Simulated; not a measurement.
**H3S+ (triplet): correlated methods under varied settings at distance S1–H3 = 1.228 Å**

Aim: run H3S+ (triplet) at one geometry under a spread of methods and options, and see what each costs and gives.

Computed with an electronic-structure code, Gaussian basis. Level: the settings change from run to run.

14 further runs of the same task are left out: 7 that didn't finish, 7 set aside as unsound or not needed.

## 1. The geometry

The geometry derives from a PBE0/def2-TZVP stationary point (not a proven minimum). One bond is set to the value named and the two fragments are kept rigid.

4 atoms, charge 1, spin multiplicity 3.

Atoms are counted from 1 here; the program's logs count them from 0.

Bond lengths: S1–H2 1.357 Å, S1–H3 1.228 Å, S1–H4 1.520 Å. Angles: H2–S1–H3 89.9°, H2–S1–H4 89.9°, H3–S1–H4 179.9°.

Coordinates:

```xyz
4

S     0.0000   -0.0391    0.0084
H     0.0000    1.3184    0.0084
H     0.0000   -0.0376    1.2364
H     0.0000   -0.0372   -1.5117
```

## 2. CASSCF(4,6)/6-31G

in.yaml

```yaml
crystal:
  periodic: [false, false, false]
  atoms:
    - {symbol: S, position_ang: [0.000000, -0.039093, 0.008391]}
    - {symbol: H, position_ang: [0.000000, 1.318387, 0.008391]}
    - {symbol: H, position_ang: [0.000000, -0.037550, 1.236391]}
    - {symbol: H, position_ang: [0.000000, -0.037182, -1.511736]}
basis:
  gaussian: {orbitals: 6-31G, point_charges: [{charge: -1.00, position_ang: [4.161, -0.997, -0.029]}]}
total_charge: 1
magnetization: {spin_polarized: false, initial_magnetization: 2}
correlation: {active_space: {window: {electrons: 4, orbitals: 6}}}
output: {forces: true}
```

Run with:

```
> dft run in.yaml --threads 1 --pin off --events-out ev --progress --plain --max-ram 2393MiB
```

Standard output:

```text
Functional definition: HF
  name "HF"
  cite "Fock, Z. Phys. 61, 126 (1930) doi:10.1007/BF01340294"
  parent pbe
  exchange = exact_x
  correlation = 0
236 factors; integrals over basis functions are off by at most 3.0e-4 eV
mean field evaluation 1: about -10851.5612 eV, gradient 8.8e0 eV
mean field evaluation 2: about -10851.5687 eV, gradient 8.8e0 eV
mean field evaluation 4: about -10852.0525 eV, gradient 8.0e-1 eV
mean field evaluation 8: about -10852.0730 eV, gradient 1.1e-2 eV
mean field -10852.07296264 eV, -398.8063255776 hartree, gradient 2.0e-6 eV, S^2 2.000000; 0 other end points of the search recorded, 0 dependent functions left out
reference -10852.07296264 eV, -398.8063255776 hartree; 10, 8 occupied and 9, 11 virtual orbitals, 236 factors
state -10852.70832697 eV, -398.8296747862 hartree
the calculation of the forces begins
Total energy: -10852.70832697 eV, -398.8296747862 hartree
Atom 0 at     0.000000    -0.039093     0.008391 Å, force     0.571161    -0.418182    -1.728546 eV/Å
Atom 1 at     0.000000     1.318387     0.008391 Å, force     0.171374     0.823427    -0.397128 eV/Å
Atom 2 at     0.000000    -0.037550     1.236391 Å, force     0.073093    -0.561266     6.223718 eV/Å
Atom 3 at     0.000000    -0.037182    -1.511736 Å, force    -0.065369    -0.072602    -4.150239 eV/Å
Dipole moment:     0.054888     0.265251     0.300276 e Å
```

It took 0.54 s on 1 thread of Arm Neoverse V1, shared host.

From the report: 225 determinants; active occupations 1.97, 1.00, 1.00, 0.03, 0.00, 0.00.

## 3. HF/aug-cc-pVDZ

in.yaml

```yaml
crystal:
  periodic: [false, false, false]
  atoms:
    - {symbol: S, position_ang: [0.000000, -0.039093, 0.008391]}
    - {symbol: H, position_ang: [0.000000, 1.318387, 0.008391]}
    - {symbol: H, position_ang: [0.000000, -0.037550, 1.236391]}
    - {symbol: H, position_ang: [0.000000, -0.037182, -1.511736]}
basis:
  gaussian: {orbitals: aug-cc-pVDZ}
total_charge: 1
magnetization: {spin_polarized: true, initial_magnetization: 2}
hamiltonian: {xc: hf}
output: {forces: true, orbitals: {seedname: orbitals}}
```

Same command.

Standard output (excerpt; [...] marks lines left out):

```text
Functional definition: HF
  name "HF"
  cite "Fock, Z. Phys. 61, 126 (1930) doi:10.1007/BF01340294"
  parent pbe
[...]
533 factors; integrals over basis functions are off by at most 1.2e-3 eV
[...]
mean field -10851.90697664 eV, -398.8002257049 hartree, gradient 1.7e-5 eV, S^2 2.028240; 0 other end points of the search recorded, 0 dependent functions left out
[...]
reference -10851.90697664 eV, -398.8002257049 hartree; 10, 8 occupied and 44, 46 virtual orbitals, 533 factors
Total energy: -10851.90697664 eV, -398.8002257049 hartree
Atom 0 at     0.000000    -0.039093     0.008391 Å, force     0.000000     0.394766    -4.067390 eV/Å
Atom 1 at     0.000000     1.318387     0.008391 Å, force    -0.000000    -0.041250    -0.256230 eV/Å
Atom 2 at     0.000000    -0.037550     1.236391 Å, force    -0.000000    -0.319964     6.381274 eV/Å
Atom 3 at     0.000000    -0.037182    -1.511736 Å, force    -0.000000    -0.033552    -2.057654 eV/Å
Dipole moment:     0.000000     0.201746     0.101932 e Å
```

Wall time 0.45 s (1 thread of Arm Neoverse V1, shared host).

From the report: ⟨S²⟩ of the determinant 2.028 (pure triplet: 2.00).

## 4. CASSCF(2,4)/6-31++G**

in.yaml

```yaml
crystal:
  periodic: [false, false, false]
  atoms:
    - {symbol: S, position_ang: [0.000000, -0.039093, 0.008391]}
    - {symbol: H, position_ang: [0.000000, 1.318387, 0.008391]}
    - {symbol: H, position_ang: [0.000000, -0.037550, 1.236391]}
    - {symbol: H, position_ang: [0.000000, -0.037182, -1.511736]}
basis:
  gaussian: {orbitals: "6-31++G**"}
total_charge: 1
magnetization: {spin_polarized: false, initial_magnetization: 2}
correlation: {active_space: {window: {electrons: 2, orbitals: 4}, states: [{multiplicity: 3, weights: [0.5, 0.5, 1, 1]}], root: 3}}
scf: {lower_state_search: off}
```

The command is unchanged.

Standard output (excerpt; [...] marks lines left out):

```text
Functional definition: HF
  name "HF"
  cite "Fock, Z. Phys. 61, 126 (1930) doi:10.1007/BF01340294"
  parent pbe
[...]
678 factors; integrals over basis functions are off by at most 2.5e-7 eV
[...]
mean field -10851.04502326 eV, -398.7685495022 hartree, gradient 4.7e-6 eV, S^2 2.000000; 0 other end points of the search recorded, 0 dependent functions left out
reference -10851.04502326 eV, -398.7685495022 hartree; 10, 8 occupied and 31, 33 virtual orbitals, 678 factors
state -10850.81904499 eV, -398.7602449540 hartree
state -10845.22648729 eV, -398.5547222494 hartree
state -10842.32655962 eV, -398.4481518730 hartree
state -10841.04397106 eV, -398.4010176131 hartree
Total energy: -10841.04397106 eV, -398.4010176131 hartree
Checks for a lower state left out: stability, starts, cluster_reference, orbital_swaps, neighbouring_geometries, increment
```

It took 0.81 s on 1 thread of Arm Neoverse V1, shared host.

From the report: 16 determinants; active occupations (of the averaged states) 0.67, 0.50, 0.50, 0.33.

## 5. BCCD(T) on UHF/def2-mTZVP

in.yaml

```yaml
crystal:
  periodic: [false, false, false]
  atoms:
    - {symbol: S, position_ang: [0.000000, -0.039093, 0.008391]}
    - {symbol: H, position_ang: [0.000000, 1.318387, 0.008391]}
    - {symbol: H, position_ang: [0.000000, -0.037550, 1.236391]}
    - {symbol: H, position_ang: [0.000000, -0.037182, -1.511736]}
basis:
  gaussian: {orbitals: def2-mTZVP, fitting: {mean_field: def2-universal-jkfit}}
total_charge: 1
magnetization: {spin_polarized: true, initial_magnetization: 2}
correlation: {method: bccd_t, electrons: outside_noble_gas}
```

The command is unchanged.

Standard output (excerpt; [...] marks lines left out):

```text
Functional definition: HF
  name "HF"
  cite "Fock, Z. Phys. 61, 126 (1930) doi:10.1007/BF01340294"
  parent pbe
[...]
182 factors; integrals over basis functions are off by at most 8.2e-1 eV
[...]
mean field -10851.73231614 eV, -398.7938070498 hartree, gradient 2.4e-6 eV, S^2 2.029149; 0 other end points of the search recorded, 0 dependent functions left out
5 core orbitals not correlated: weight in the atoms' cores, before any rotation towards them, 1.000 or more for the frozen orbitals, at most 0.000 for the correlated occupied ones
reference -10851.73231614 eV, -398.7938070498 hartree; 5, 3 occupied and 21, 23 virtual orbitals, 182 factors
second order -2.89221929 eV of doubles, -0.00000000 eV of singles
cycle   1  -3.39133053 eV  change   -5.0e-1 eV  update   5.2e-2
[...]
cycle  10  -3.60290864 eV  change   -6.9e-6 eV  update   6.0e-6
perturbative correction -0.07600748 eV, -0.0027932233 hartree
Total energy: -10855.41123226 eV, -398.9290047235 hartree
```

Run time: 0.51 s. Hardware: 1 thread of Arm Neoverse V1, shared host.

From the report: ⟨S²⟩ of the determinant 2.029 (pure triplet: 2.00); correlation -3.6789 eV; largest double amplitude 0.04.

## 6. HF/6-31G

in.yaml: that of step 5 with these lines changed.

```diff
@@ -8,5 +8,8 @@
 basis:
-  gaussian: {orbitals: def2-mTZVP, fitting: {mean_field: def2-universal-jkfit}}
+  gaussian: {orbitals: 6-31G, fitting: {mean_field: def2-universal-jkfit}, point_charges: [{charge: -1.00, position_ang: [4.615, -0.916, 0.944]}]}
 total_charge: 1
 magnetization: {spin_polarized: true, initial_magnetization: 2}
-correlation: {method: bccd_t, electrons: outside_noble_gas}
+hamiltonian: {xc: hf}
+accuracy: high
+scf: {lower_state_search: off}
+output: {forces: true, orbitals: {seedname: orbitals}}
```

Launched as before.

Standard output (excerpt; [...] marks lines left out):

```text
Functional definition: HF
  name "HF"
  cite "Fock, Z. Phys. 61, 126 (1930) doi:10.1007/BF01340294"
  parent pbe
[...]
182 factors; integrals over basis functions are off by at most 1.1e-1 eV
[...]
mean field -10851.89617661 eV, -398.7998288108 hartree, gradient 3.4e-8 eV, S^2 2.018467; 0 other end points of the search recorded, 0 dependent functions left out
[...]
reference -10851.89617661 eV, -398.7998288108 hartree; 10, 8 occupied and 9, 11 virtual orbitals, 182 factors
Total energy: -10851.89617661 eV, -398.7998288108 hartree
Atom 0 at     0.000000    -0.039093     0.008391 Å, force     0.435388     0.351578    -1.962744 eV/Å
Atom 1 at     0.000000     1.318387     0.008391 Å, force     0.147928     0.187506    -0.419903 eV/Å
Atom 2 at     0.000000    -0.037550     1.236391 Å, force     0.064564    -0.617220     6.456623 eV/Å
Atom 3 at     0.000000    -0.037182    -1.511736 Å, force    -0.041711    -0.080560    -3.982004 eV/Å
Dipole moment:     0.041674     0.302999     0.295240 e Å
Checks for a lower state left out: stability, starts, cluster_reference, orbital_swaps, neighbouring_geometries, increment
```

Run time: 0.09 s. Hardware: 1 thread of Arm Neoverse V1, shared host.

From the report: ⟨S²⟩ of the determinant 2.018 (pure triplet: 2.00).

## 7. CCSDT(Q)/B on ROHF/6-31G

in.yaml

```yaml
crystal:
  periodic: [false, false, false]
  atoms:
    - {symbol: S, position_ang: [0.000000, -0.039093, 0.008391]}
    - {symbol: H, position_ang: [0.000000, 1.318387, 0.008391]}
    - {symbol: H, position_ang: [0.000000, -0.037550, 1.236391]}
    - {symbol: H, position_ang: [0.000000, -0.037182, -1.511736]}
basis:
  gaussian: {orbitals: 6-31G}
total_charge: 1
magnetization: {spin_polarized: false, initial_magnetization: 2}
hamiltonian: {pseudopotentials: {relativity: scalar}}
correlation: {method: ccsdt_q_b, electrons: outside_noble_gas}
```

Launched as before.

Standard output (excerpt; [...] marks lines left out):

```text
Functional definition: HF
  name "HF"
  cite "Fock, Z. Phys. 61, 126 (1930) doi:10.1007/BF01340294"
  parent pbe
[...]
388 factors; integrals over basis functions are off by at most 6.7e-8 eV
[...]
mean field -10875.02391330 eV, -399.6497574580 hartree, gradient 1.8e-6 eV, S^2 2.000000; 0 other end points of the search recorded, 0 dependent functions left out
5 core orbitals not correlated: weight in the atoms' cores, before any rotation towards them, 1.000 or more for the frozen orbitals, at most 0.000 for the correlated occupied ones
reference -10875.02391330 eV, -399.6497574580 hartree; 5, 3 occupied and 9, 11 virtual orbitals, 388 factors
second order -1.35564359 eV of doubles, -0.08141529 eV of singles
cycle   1  -1.76218173 eV  change   -3.2e-1 eV  update   4.9e-2
[...]
cycle  12  -1.96180166 eV  change    7.3e-7 eV  update   6.8e-7
perturbative correction -0.00032896 eV, -0.0000120891 hartree
Total energy: -10876.98604393 eV, -399.7218644284 hartree
Relativity: scalar
```

It took 1.8 s on 1 thread of Arm Neoverse V1, shared host.

From the report: correlation -1.9621 eV; T1 0.022; largest double amplitude 0.07.

## 8. MRCISD+Q(4,7)/def2-mTZVP

in.yaml

```yaml
crystal:
  periodic: [false, false, false]
  atoms:
    - {symbol: S, position_ang: [0.000000, -0.039093, 0.008391]}
    - {symbol: H, position_ang: [0.000000, 1.318387, 0.008391]}
    - {symbol: H, position_ang: [0.000000, -0.037550, 1.236391]}
    - {symbol: H, position_ang: [0.000000, -0.037182, -1.511736]}
basis:
  gaussian: {orbitals: def2-mTZVP, fitting: {mean_field: def2-universal-jkfit}}
total_charge: 1
magnetization: {spin_polarized: false, initial_magnetization: 2}
correlation: {method: fic_mrcisd_q, electrons: outside_noble_gas, active_space: {window: {electrons: 4, orbitals: 7}, states: [{multiplicity: 3, weights: [1, 1]}, {multiplicity: 5, weights: [1]}]}}
scf: {lower_state_search: full}
```

The command is unchanged.

Standard output (excerpt; [...] marks lines left out):

```text
Functional definition: HF
  name "HF"
  cite "Fock, Z. Phys. 61, 126 (1930) doi:10.1007/BF01340294"
  parent pbe
[...]
182 factors; integrals over basis functions are off by at most 8.2e-1 eV
[...]
mean field -10851.45675681 eV, -398.7836804311 hartree, gradient 2.7e-6 eV, S^2 2.000000; 4 other end points of the search recorded, 0 dependent functions left out
reference -10851.45675681 eV, -398.7836804311 hartree; 10, 8 occupied and 21, 23 virtual orbitals, 182 factors
state -10852.10761343 eV, -398.8075989709 hartree
state -10847.75387696 eV, -398.6476021064 hartree
contracted CI cycle   1: correlation 0.00000000 eV, 0.0000000000 hartree, residual 1.48e1 eV
contracted CI cycle   2: correlation -2.99750598 eV, -0.1101563129 hartree, residual 2.91e0 eV
contracted CI cycle   3: correlation -3.13138791 eV, -0.1150763832 hartree, residual 8.26e-1 eV
[...]
contracted CI cycle   3: correlation -3.22031271 eV, -0.1183443094 hartree, residual 7.78e-1 eV
contracted CI cycle   4: correlation -3.23176817 eV, -0.1187652895 hartree, residual 2.71e-1 eV
contracted CI cycle   5: correlation -3.23336227 eV, -0.1188238719 hartree, residual 1.24e-1 eV
contracted CI cycle   6: correlation -3.23380790 eV, -0.1188402483 hartree, residual 7.43e-2 eV
contracted CI cycle   7: correlation -3.23393134 eV, -0.1188447846 hartree, residual 3.47e-2 eV
contracted CI cycle   8: correlation -3.23395250 eV, -0.1188455622 hartree, residual 1.26e-2 eV
contracted CI cycle   9: correlation -3.23395508 eV, -0.1188456572 hartree, residual 4.11e-3 eV
contracted CI cycle  10: correlation -3.23395537 eV, -0.1188456679 hartree, residual 1.50e-3 eV
contracted CI cycle  11: correlation -3.23395541 eV, -0.1188456693 hartree, residual 5.72e-4 eV
state -10842.53704213 eV, -398.4558869628 hartree; corrected -10845.99109838 eV, -398.5828211885 hartree
Total energy: -10850.95607522 eV, -398.7652807220 hartree
```

Run time: 3 s. Hardware: 1 thread of Arm Neoverse V1, shared host.

From the report: 220 determinants; active occupations (of the averaged states) 1.32, 1.32, 1.00, 0.34, 0.01, 0.01, 0.00.

## 9. CCSDT(Q)/6-31G

in.yaml

```yaml
crystal:
  periodic: [false, false, false]
  atoms:
    - {symbol: S, position_ang: [0.000000, -0.039093, 0.008391]}
    - {symbol: H, position_ang: [0.000000, 1.318387, 0.008391]}
    - {symbol: H, position_ang: [0.000000, -0.037550, 1.236391]}
    - {symbol: H, position_ang: [0.000000, -0.037182, -1.511736]}
basis:
  gaussian: {orbitals: 6-31G, point_charges: [{charge: -0.50, position_ang: [4.086, -0.857, 0.362]}]}
total_charge: 1
magnetization: {spin_polarized: false, initial_magnetization: 2}
hamiltonian: {xc: {name: PBE0}}
correlation: {method: ccsdt_q, electrons: valence}
scf: {lower_state_search: off}
output: {forces: true}
```

Same command.

Standard output (excerpt; [...] marks lines left out):

```text
Functional definition: PBE0
  name "PBE0"
  cite "Adamo & Barone, J. Chem. Phys. 110, 6158 (1999) doi:10.1063/1.478522"
  cite "Perdew, Burke & Ernzerhof, Phys. Rev. Lett. 77, 3865 (1996) doi:10.1103/PhysRevLett.77.3865"
  parent pbe
[...]
388 factors; integrals over basis functions are off by at most 6.7e-8 eV
[...]
mean field -10865.55896362 eV, -399.3019269725 hartree, gradient 7.1e-7 eV, S^2 2.000000; 0 other end points of the search recorded, 0 dependent functions left out
5 core orbitals not correlated: weight in the atoms' cores, before any rotation towards them, 1.000 or more for the frozen orbitals, at most 0.000 for the correlated occupied ones
reference -10850.31583678 eV, -398.7417523936 hartree; 5, 3 occupied and 9, 11 virtual orbitals, 388 factors
second order -1.40460683 eV of doubles, -0.16142723 eV of singles
cycle   1  -1.89945616 eV  change   -3.3e-1 eV  update   4.7e-2
[...]
cycle  13  -2.07310376 eV  change    6.0e-7 eV  update   5.3e-7
perturbative correction -0.00026311 eV, -0.0000096692 hartree
[...]
Total energy: -10852.38920366 eV, -398.8179472209 hartree
Atom 0 at     0.000000    -0.039093     0.008391 Å, force     0.296524    -0.459735    -3.383899 eV/Å
Atom 1 at     0.000000     1.318387     0.008391 Å, force     0.092047     0.893773    -0.324473 eV/Å
Atom 2 at     0.000000    -0.037550     1.236391 Å, force     0.031886    -0.469015     7.311812 eV/Å
Atom 3 at     0.000000    -0.037182    -1.511736 Å, force    -0.027480    -0.074267    -3.589237 eV/Å
Dipole moment:     0.029229     0.281055     0.247783 e Å
Checks for a lower state left out: starts, cluster_reference, orbital_swaps, neighbouring_geometries, increment
```

It took 8 s on 1 thread of Arm Neoverse V1, shared host.

From the report: correlation -2.0734 eV; T1 0.022; largest double amplitude 0.07. The orbitals are Kohn-Sham ones, so correlation energy and T1 don't compare with those on Hartree-Fock orbitals.

## 10. CISD/cc-pVTZ

in.yaml

```yaml
crystal:
  periodic: [false, false, false]
  atoms:
    - {symbol: S, position_ang: [0.000000, -0.039093, 0.008391]}
    - {symbol: H, position_ang: [0.000000, 1.318387, 0.008391]}
    - {symbol: H, position_ang: [0.000000, -0.037550, 1.236391]}
    - {symbol: H, position_ang: [0.000000, -0.037182, -1.511736]}
basis:
  gaussian: {orbitals: cc-pVTZ}
total_charge: 1
magnetization: {spin_polarized: false, initial_magnetization: 2}
correlation: {active_space: {ras: {orbitals: [3, 2, 66], electrons: 8, max_holes: 2, max_particles: 2}, fixed_orbitals: true}}
```

Same command.

Standard output:

```text
Functional definition: HF
  name "HF"
  cite "Fock, Z. Phys. 61, 126 (1930) doi:10.1007/BF01340294"
  parent pbe
  exchange = exact_x
  correlation = 0
417 factors; integrals over basis functions are off by at most 1.2e-3 eV
mean field evaluation 1: about -10851.5990 eV, gradient 1.0e1 eV
mean field evaluation 2: about -10851.6062 eV, gradient 1.0e1 eV
mean field evaluation 4: about -10852.2126 eV, gradient 1.1e0 eV
mean field evaluation 8: about -10852.2263 eV, gradient 1.5e-3 eV
mean field -10852.22626390 eV, -398.8119592951 hartree, gradient 5.8e-6 eV, S^2 2.000000; 0 other end points of the search recorded, 0 dependent functions left out
reference -10852.22626390 eV, -398.8119592951 hartree; 10, 8 occupied and 66, 68 virtual orbitals, 417 factors
state -10857.46449225 eV, -399.0044606366 hartree
Total energy: -10857.46449225 eV, -399.0044606366 hartree
```

Wall time 6 s (1 thread of Arm Neoverse V1, shared host).

From the report: 184,226 determinants.

## 11. The runs in one table

| level | correlated | functions | energy (eV) | time |
| --- | --- | --- | --- | --- |
| CASSCF(4,6)/6-31G (beside a point charge) |  | 19 | -10852.7083 | 0.54 s |
| HF/aug-cc-pVDZ |  | 54 | -10851.9070 | 0.45 s |
| CASSCF(2,4)/6-31++G** (excited root 3 of an average) |  | 41 | -10841.0440 | 0.81 s |
| BCCD(T) on UHF/def2-mTZVP | outside noble gas | 31 | -10855.4112 | 0.51 s |
| HF/6-31G (beside a point charge) |  | 19 | -10851.8962 | 0.09 s |
| CCSDT(Q)/B on ROHF/6-31G (relativity set) | outside noble gas | 19 | -10876.9860 | 1.8 s |
| MRCISD+Q(4,7)/def2-mTZVP (mean of several states) | outside noble gas | 31 | -10850.9561 | 3 s |
| CCSDT(Q)/6-31G (beside a point charge, on PBE0 orbitals) | valence | 19 | -10852.3892 | 8 s |
| CISD/cc-pVTZ | outside noble gas | 76 | -10857.4645 | 6 s |

## 12. What came out

```
quantity                                                          value
    runs                                                              9
quickest                       HF/6-31G (beside a point charge), 0.09 s
 slowest  CCSDT(Q)/6-31G (beside a point charge, on PBE0 orbitals), 8 s
```

What this shows: Total energies in different bases, with other cores or another treatment of relativity can't be set against each other. CCSDT(Q)/6-31G (beside a point charge, on PBE0 orbitals) took 89 times as long as HF/6-31G (beside a point charge); the jobs differ in more than the method.
